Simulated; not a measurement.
We consider fcc Ir, described by RPBE (plane waves, PAW).

Settings: plane-wave cutoff 520 eV, 24×24×24 k mesh, Fermi–Dirac smearing 0.05 eV, no spin polarisation, scalar-relativistic PAW data made under PBE.

Equation-of-state points:

```
V (Å³/atom)  E − E_lowest (meV/atom)
-----------  -----------------------
13.794                         61.88
14.087                         26.34
14.381                          6.30
14.674                          0.00
14.968                          5.85
15.261                         22.43
15.555                         48.49
```

Task: Fit the third-order Birch–Murnaghan equation and give B0 and B′.

Result: V0 = 14.674 Å³/atom, B0 = 331 GPa, B′ = 5.1 (fit to the energies at full precision).

Measured, for comparison: bulk modulus 365 GPa (corrected for temperature and zero-point phonon effects; as tabulated in Levämäki et al. (2014), arXiv:1402.3671); equilibrium volume per atom 14.06 Å³/atom (static lattice: zero-point anharmonic expansion removed; as tabulated in Mejia-Rodriguez and Trickey (2018), arXiv:1807.09216). Computed (rounded) less measured: bulk modulus -9 %, equilibrium volume per atom about +4 %.

Spin–orbit coupling is not included.

Static lattice: no zero-point or thermal effects.

It cost roughly 50 core-seconds of CPU time.

The program is a code for electronic structure.
